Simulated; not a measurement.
**C4H5NO: single points with varied inputs**

How do the results and run time of C4H5NO respond when the settings are drawn wide?

Program: an electronic-structure code, Gaussian basis. Level of theory: the settings change from run to run. These are calculated values, not measurements.

## (1) The relaxed structure

The geometry comes from an earlier relaxation with PBE0-D4 in a triple-zeta def2 set; it is a stationary point, not always the lowest conformer.

SMILES `Cc1ccon1`, 11 atoms, charge 0, spin multiplicity 1.

Atoms are counted from 1 here; the program's logs count them from 0.

Bond lengths: C1–C2 1.485 Å, C1–H7 1.092 Å, C1–H8 1.092 Å, C1–H9 1.089 Å, C2–C3 1.422 Å, C2–N6 1.305 Å, C3–C4 1.350 Å, C3–H10 1.077 Å, C4–O5 1.332 Å, C4–H11 1.079 Å, O5–N6 1.375 Å. Angles: C2–C1–H7 110.8°, C2–C1–H8 110.8°, C2–C1–H9 110.0°, H7–C1–H8 107.6°, H7–C1–H9 108.8°, H8–C1–H9 108.8°, C1–C2–C3 128.7°, C1–C2–N6 120.4°, C3–C2–N6 111.0°, C2–C3–C4 103.3°, C2–C3–H10 128.4°, C4–C3–H10 128.2°, C3–C4–O5 110.4°, C3–C4–H11 133.5°, O5–C4–H11 116.2°, C4–O5–N6 108.9°, C2–N6–O5 106.4°.

Geometry (Å):

```xyz
11
charge 0, multiplicity 1
C    -0.36897   -0.31989    1.64444
C    -0.18198    0.13400    0.24309
C     0.60434   -0.45612   -0.78425
C     0.40730    0.36461   -1.83777
O    -0.41324    1.35921   -1.50380
N    -0.78315    1.20955   -0.18788
H     0.58710   -0.35455    2.17169
H    -0.79910   -1.32362    1.67278
H    -1.03542    0.36215    2.17107
H     1.21188   -1.34414   -0.73585
H     0.77126    0.36881   -2.85350
```

## (2) wB97X/def2-TZVPP

This run has a grid of angular degree 11, high accuracy.

Input file in.yaml:

```yaml
crystal:
  periodic: [false, false, false]
  atoms:
    - {symbol: C, position_ang: [-0.368966, -0.319886, 1.644436]}
    - {symbol: C, position_ang: [-0.181976, 0.133999, 0.243087]}
    - {symbol: C, position_ang: [0.604340, -0.456116, -0.784251]}
    - {symbol: C, position_ang: [0.407303, 0.364609, -1.837774]}
    - {symbol: O, position_ang: [-0.413240, 1.359208, -1.503796]}
    - {symbol: N, position_ang: [-0.783154, 1.209554, -0.187882]}
    - {symbol: H, position_ang: [0.587103, -0.354553, 2.171687]}
    - {symbol: H, position_ang: [-0.799099, -1.323622, 1.672785]}
    - {symbol: H, position_ang: [-1.035418, 0.362151, 2.171068]}
    - {symbol: H, position_ang: [1.211878, -1.344141, -0.735851]}
    - {symbol: H, position_ang: [0.771260, 0.368806, -2.853502]}
basis:
  gaussian: {orbitals: def2-TZVPP, final_grid: {core_spheres: 5, valence_spheres: 4, degree: 11}}
hamiltonian: {xc: {name: wB97X}}
accuracy: high
output: {forces: true}
```

Command:

```console
$ dft run in.yaml --threads 4 --pin off --events-out ev --progress --plain --max-ram 10444MiB
```

The log of the run:

```text
Functional definition: wB97X
  name "wB97X"
  cite "Chai & Head-Gordon, J. Chem. Phys. 128, 084106 (2008) doi:10.1063/1.2834918"
  cite "Becke, J. Chem. Phys. 107, 8554 (1997) doi:10.1063/1.475007"
  parameter omega = 0.3/bohr
  parameter cx = 0.157706
  parameter cx1 = 0.726479
  parameter cx2 = 1.04760
  parameter cx3 = -5.70635
  parameter cx4 = 13.2794
  parameter css1 = -4.33879
  parameter css2 = 18.2308
  parameter css3 = -31.7430
  parameter css4 = 17.2901
  parameter cos1 = 2.37031
  parameter cos2 = -11.3995
  parameter cos3 = 6.58405
  parameter cos4 = -3.78132
  # The coefficients of nought are those of the uniform gas.
  exchange = spin_sum(e_x_unif_sr(omega)*poly(b97_u_x, 1 - cx, cx1, cx2, cx3, cx4)) + cx*exact_x_sr(omega)
      + exact_x_lr(omega)
  correlation = spin_sum(e_c_pw_same_spin*poly(b97_u_same, 1, css1, css2, css3, css4))
      + integral(e_c_pw_opposite_spin*poly(b97_u_opposite, 1, cos1, cos2, cos3, cos4))
4588 factors; integrals over basis functions are off by at most 3.5e-8 eV
475 factors; integrals over basis functions are off by at most 2.1e-9 eV
mean field evaluation 1: about -7762.0707 eV, gradient 4.1e1 eV
mean field evaluation 2: about -7764.3632 eV, gradient 2.6e1 eV
mean field evaluation 4: about -7765.7315 eV, gradient 2.6e0 eV
mean field evaluation 8: about -7765.9890 eV, gradient 2.5e-1 eV
mean field evaluation 16: about -7765.9892 eV, gradient 8.6e-4 eV
mean field -7765.98923347 eV, -285.3948403534 hartree, gradient 9.8e-8 eV, S^2 0.000000; 0 other end points of the search recorded, 0 dependent functions left out
the calculation of the forces begins
reference -7765.98922879 eV, -285.3948401814 hartree; 22, 22 occupied and 234, 234 virtual orbitals, 4588 factors
Total energy: -7765.98922879 eV, -285.3948401814 hartree
Atom 0 at    -0.368966    -0.319886     1.644436 Å, force     0.005264    -0.065835     0.115291 eV/Å
Atom 1 at    -0.181976     0.133999     0.243087 Å, force    -0.074637     0.100549     0.009240 eV/Å
Atom 2 at     0.604340    -0.456116    -0.784251 Å, force     0.046720     0.012434    -0.151908 eV/Å
Atom 3 at     0.407303     0.364609    -1.837774 Å, force    -0.103124     0.079179     0.131309 eV/Å
Atom 4 at    -0.413240     1.359208    -1.503796 Å, force     0.035926    -0.032123    -0.037480 eV/Å
Atom 5 at    -0.783154     1.209554    -0.187882 Å, force     0.116933    -0.108763    -0.113122 eV/Å
Atom 6 at     0.587103    -0.354553     2.171687 Å, force    -0.052737    -0.002914    -0.040241 eV/Å
Atom 7 at    -0.799099    -1.323622     1.672785 Å, force     0.032154     0.058546    -0.009772 eV/Å
Atom 8 at    -1.035418     0.362151     2.171068 Å, force    -0.000661    -0.028776     0.056679 eV/Å
Atom 9 at     1.211878    -1.344141    -0.735851 Å, force    -0.020488     0.028342     0.001365 eV/Å
Atom 10 at     0.771260     0.368806    -2.853502 Å, force     0.014650    -0.040639     0.038639 eV/Å
Dipole moment:     0.360602    -0.506837    -0.011058 e Å
```

It took 22 s on 4 threads of Arm Neoverse V1, shared host; peak memory 2.1 GiB.

Largest force 0.196 eV/Å, dipole 2.99 D.

## (3) rPW86-PBE/def2-TZVPP

Set apart from the defaults: rVV10 dispersion.

in.yaml, as its differences from that of step 2:

```diff
@@ -15,5 +15,4 @@
 basis:
-  gaussian: {orbitals: def2-TZVPP, final_grid: {core_spheres: 5, valence_spheres: 4, degree: 11}}
-hamiltonian: {xc: {name: wB97X}}
-accuracy: high
+  gaussian: {orbitals: def2-TZVPP}
+hamiltonian: {xc: {name: rPW86-PBE}, dispersion: rvv10}
 output: {forces: true}
```

Same command.

The log of the run:

```text
Functional definition: rPW86-PBE+rVV10
  name "rPW86-PBE+rVV10"
  cite "Murray, Lee & Langreth, J. Chem. Theory Comput. 5, 2754 (2009) doi:10.1021/ct900365q"
  cite "Perdew, Burke & Ernzerhof, Phys. Rev. Lett. 77, 3865 (1996) doi:10.1103/PhysRevLett.77.3865"
  cite "Vydrov & Van Voorhis, J. Chem. Phys. 133, 244103 (2010) doi:10.1063/1.3521275"
  cite "Sabatini, Gorni & de Gironcoli, Phys. Rev. B 87, 041108(R) (2013) doi:10.1103/PhysRevB.87.041108"
  parent "pbe"
  exchange = rpw86_x
  correlation = pbe_c + rvv10(6.3, 0.0093)
1321 factors; their error is unknown
mean field evaluation 1: about -7766.7231 eV, gradient 7.7e1 eV
mean field evaluation 2: about -7747.6211 eV, gradient 1.1e2 eV
mean field evaluation 4: about -7779.9699 eV, gradient 1.3e1 eV
mean field evaluation 8: about -7780.2768 eV, gradient 2.1e-1 eV
mean field evaluation 16: about -7780.2464 eV, gradient 1.4e-3 eV
mean field -7780.24641496 eV, -285.9187821095 hartree, gradient 7.9e-5 eV, S^2 0.000000; 0 other end points of the search recorded, 0 dependent functions left out
the calculation of the forces begins
reference -7780.24651968 eV, -285.9187859578 hartree; 22, 22 occupied and 234, 234 virtual orbitals, 1321 factors
Total energy: -7780.24651968 eV, -285.9187859578 hartree
Atom 0 at    -0.368966    -0.319886     1.644436 Å, force    -0.014208    -0.051081     0.138815 eV/Å
Atom 1 at    -0.181976     0.133999     0.243087 Å, force     0.270582    -0.574786     0.370989 eV/Å
Atom 2 at     0.604340    -0.456116    -0.784251 Å, force     0.205028    -0.410060     0.231388 eV/Å
Atom 3 at     0.407303     0.364609    -1.837774 Å, force     0.554825    -0.402724    -0.751881 eV/Å
Atom 4 at    -0.413240     1.359208    -1.503796 Å, force    -0.327438     0.943145    -0.930595 eV/Å
Atom 5 at    -0.783154     1.209554    -0.187882 Å, force    -0.774581     0.672170     0.835328 eV/Å
Atom 6 at     0.587103    -0.354553     2.171687 Å, force     0.107528    -0.015775     0.089578 eV/Å
Atom 7 at    -0.799099    -1.323622     1.672785 Å, force    -0.051312    -0.127171     0.032388 eV/Å
Atom 8 at    -1.035418     0.362151     2.171068 Å, force    -0.081703     0.071985     0.086596 eV/Å
Atom 9 at     1.211878    -1.344141    -0.735851 Å, force     0.073341    -0.110072     0.010972 eV/Å
Atom 10 at     0.771260     0.368806    -2.853502 Å, force     0.037938     0.004369    -0.113579 eV/Å
Dipole moment:     0.338092    -0.476689    -0.007552 e Å
```

Run time: 7.5 s. Hardware: 4 threads of Arm Neoverse V1, shared host; peak memory 0.37 GiB.

Largest force 1.365 eV/Å, dipole 2.81 D.

## (4) LC-wPBE/def2-mTZVPP

This run has a grid of angular degree 11.

in.yaml, as its differences from that of step 3:

```diff
@@ -15,4 +15,3 @@
 basis:
-  gaussian: {orbitals: def2-TZVPP}
-hamiltonian: {xc: {name: rPW86-PBE}, dispersion: rvv10}
-output: {forces: true}
+  gaussian: {orbitals: def2-mTZVPP, final_grid: {core_spheres: 5, valence_spheres: 4, degree: 11}}
+hamiltonian: {xc: {name: LC-wPBE}}
```

The command is unchanged.

The log of the run:

```text
Functional definition: LC-wPBE
  name "LC-wPBE"
  cite "Vydrov & Scuseria, J. Chem. Phys. 125, 234109 (2006) doi:10.1063/1.2409292"
  cite "Heyd & Scuseria, J. Chem. Phys. 120, 7274 (2004) doi:10.1063/1.1668634"
  cite "Ernzerhof & Perdew, J. Chem. Phys. 109, 3313 (1998) doi:10.1063/1.476928"
  cite "Perdew, Burke & Ernzerhof, Phys. Rev. Lett. 77, 3865 (1996) doi:10.1103/PhysRevLett.77.3865"
  parent pbe
  parameter omega = 0.4/bohr
  exchange = pbe_x_sr(omega) + exact_x_lr(omega)
  correlation = pbe_c
1331 factors; their error is unknown
447 factors; integrals over basis functions are off by at most 2.3e-5 eV
mean field evaluation 1: about -7759.0745 eV, gradient 3.9e1 eV
mean field evaluation 2: about -7761.2373 eV, gradient 2.4e1 eV
mean field evaluation 4: about -7762.4045 eV, gradient 2.4e0 eV
mean field evaluation 8: about -7762.4340 eV, gradient 9.5e-2 eV
mean field evaluation 16: about -7762.4023 eV, gradient 2.8e-4 eV
mean field -7762.40228770 eV, -285.2630225277 hartree, gradient 4.1e-5 eV, S^2 0.000000; 0 other end points of the search recorded, 0 dependent functions left out
reference -7762.40228771 eV, -285.2630225279 hartree; 22, 22 occupied and 127, 127 virtual orbitals, 1331 factors
Total energy: -7762.40228771 eV, -285.2630225279 hartree
```

It took 0.95 s on 4 threads of Arm Neoverse V1, shared host.

## (5) wB97M-V/6-31G

in.yaml, as its differences from that of step 4:

```diff
@@ -15,3 +15,3 @@
 basis:
-  gaussian: {orbitals: def2-mTZVPP, final_grid: {core_spheres: 5, valence_spheres: 4, degree: 11}}
-hamiltonian: {xc: {name: LC-wPBE}}
+  gaussian: {orbitals: 6-31G}
+hamiltonian: {xc: {name: wB97M-V}}
```

Launched as before.

The log of the run:

```text
Functional definition: wB97M-V
  name "wB97M-V"
  cite "Mardirossian & Head-Gordon, J. Chem. Phys. 144, 214110 (2016) doi:10.1063/1.4952647"
  cite "Becke, J. Chem. Phys. 107, 8554 (1997) doi:10.1063/1.475007"
  cite "Vydrov & Van Voorhis, J. Chem. Phys. 133, 244103 (2010) doi:10.1063/1.3521275"
  # Of w^i u^j: cxij and so on, Table III.
  parameter omega = 0.3/bohr
  parameter cx = 0.15
  parameter cx01 = 1.007
  parameter cx10 = 0.259
  parameter css00 = 0.443
  parameter css04 = -1.437
  parameter css10 = -4.535
  parameter css20 = -3.390
  parameter css43 = 4.278
  parameter cos00 = 1.000
  parameter cos10 = 1.358
  parameter cos20 = 2.924
  parameter cos21 = -8.812
  parameter cos60 = -1.390
  parameter cos61 = 9.142
  parameter b = 6.0
  parameter c = 0.01
  gx(w, u) = 1 - cx + cx01*u + cx10*w
  gss(w, u) = css00 + css04*u^4 + css10*w + css20*w^2 + css43*w^4*u^3
  gos(w, u) = cos00 + cos10*w + (cos20 + cos21*u)*w^2 + (cos60 + cos61*u)*w^6
  exchange = spin_sum(e_x_unif_sr(omega)*gx(b97_w, b97_u_x)) + cx*exact_x_sr(omega) + exact_x_lr(omega)
  correlation = spin_sum(e_c_pw_mod_same_spin*gss(b97_w, b97_u_same))
      + integral(e_c_pw_mod_opposite_spin*gos(b97_w_opposite, b97_u_opposite)) + vv10(b, c)
878 factors; integrals over basis functions are off by at most 2.1e-4 eV
297 factors; integrals over basis functions are off by at most 4.0e-6 eV
mean field evaluation 1: about -7756.9011 eV, gradient 3.0e1 eV
mean field evaluation 2: about -7758.2003 eV, gradient 2.1e1 eV
mean field evaluation 4: about -7759.1623 eV, gradient 2.0e0 eV
mean field evaluation 8: about -7759.3316 eV, gradient 1.6e-1 eV
mean field evaluation 16: about -7759.3317 eV, gradient 2.5e-4 eV
mean field -7759.33166250 eV, -285.1501791330 hartree, gradient 8.5e-5 eV, S^2 0.000000; 0 other end points of the search recorded, 0 dependent functions left out
reference -7759.33169019 eV, -285.1501801504 hartree; 22, 22 occupied and 42, 42 virtual orbitals, 878 factors
Total energy: -7759.33169019 eV, -285.1501801504 hartree
```

It took 3.8 s on 4 threads of Arm Neoverse V1, shared host.

## (6) wB97/x2c-TZVPPall

in.yaml, as its differences from that of step 5:

```diff
@@ -15,3 +15,3 @@
 basis:
-  gaussian: {orbitals: 6-31G}
-hamiltonian: {xc: {name: wB97M-V}}
+  gaussian: {orbitals: x2c-TZVPPall}
+hamiltonian: {xc: {name: wB97}}
```

Same command.

The log of the run:

```text
Functional definition: wB97
  name "wB97"
  cite "Chai & Head-Gordon, J. Chem. Phys. 128, 084106 (2008) doi:10.1063/1.2834918"
  cite "Becke, J. Chem. Phys. 107, 8554 (1997) doi:10.1063/1.475007"
  parameter omega = 0.4/bohr
  parameter cx1 = 1.13116
  parameter cx2 = -2.74915
  parameter cx3 = 12.0900
  parameter cx4 = -5.71642
  parameter css1 = -2.55352
  parameter css2 = 11.8926
  parameter css3 = -26.9452
  parameter css4 = 17.0927
  parameter cos1 = 3.99051
  parameter cos2 = -17.0066
  parameter cos3 = 1.07292
  parameter cos4 = 8.88211
  # The coefficients of nought are those of the uniform gas.
  exchange = spin_sum(e_x_unif_sr(omega)*poly(b97_u_x, 1, cx1, cx2, cx3, cx4)) + exact_x_lr(omega)
  correlation = spin_sum(e_c_pw_same_spin*poly(b97_u_same, 1, css1, css2, css3, css4))
      + integral(e_c_pw_opposite_spin*poly(b97_u_opposite, 1, cos1, cos2, cos3, cos4))
1321 factors; their error is unknown
392 factors; integrals over basis functions are off by at most 1.7e-5 eV
mean field evaluation 1: about -7767.3461 eV, gradient 3.7e1 eV
mean field evaluation 2: about -7769.5257 eV, gradient 2.2e1 eV
mean field evaluation 4: about -7770.5228 eV, gradient 2.5e0 eV
mean field evaluation 8: about -7770.5375 eV, gradient 6.2e-2 eV
mean field evaluation 16: about -7770.5017 eV, gradient 4.9e-4 eV
mean field -7770.50172821 eV, -285.5606714766 hartree, gradient 1.6e-5 eV, S^2 0.000000; 0 other end points of the search recorded, 0 dependent functions left out
reference -7770.50171831 eV, -285.5606711128 hartree; 22, 22 occupied and 234, 234 virtual orbitals, 1321 factors
Total energy: -7770.50171831 eV, -285.5606711128 hartree
Relativity: scalar
```

Wall time 7 s (4 threads of Arm Neoverse V1, shared host); peak memory 0.49 GiB.

(Continued in part 2 of 2.)
